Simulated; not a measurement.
In DFT-LDA with PAW potentials, BaTe in the rock salt structure (Fm-3m) relaxes to a = 6.866 Å. Ba has 6 nearest neighbours from 3.43 Å (octahedral); Te has 6 nearest neighbours from 3.43 Å (octahedral). Against the elements it lies at -1.81 eV/atom, with no fitted shifts.

The Kohn–Sham gap is 1.36 eV (indirect). The valence maximum lies at Γ and the conduction minimum at X (3 equivalent valleys). Electrons at the band edge weigh 0.25, 0.25, 1.3 mₑ (principal values).

An equation-of-state fit gives a bulk modulus of 35.3 GPa. The relaxed-ion elastic constants in GPa are C11 = 87.6, C12 = 9.2, C44 = 11.3. The elastic constants imply a Debye temperature near 181 K. Without the LO–TO term the highest mode at Γ lies at 100 cm⁻¹.

Measured, for comparison: gap (eV) 3.08 [optical gap; below room temperature; 113 K; as given in M J Lucero, T M Henderson, G E Scuseria, Journal of Physics Condensed Matter (2012), arXiv:1111.4515] against 1.36 (no spin–orbit coupling); a (Å) 7.007 [room temperature; as given in M J Lucero, T M Henderson, G E Scuseria, Journal of Physics Condensed Matter (2012), arXiv:1111.4515] against 6.866. The calculation is for a static lattice.

The cell was relaxed with LDA under the symmetry of its start; of distortions, only those at the zone centre were tested. The references are the lowest solids computed at this level, not always the standard phases. Spin–orbit coupling is left out wherever it is not named.

Potentials: the later of the program's two PAW sets.
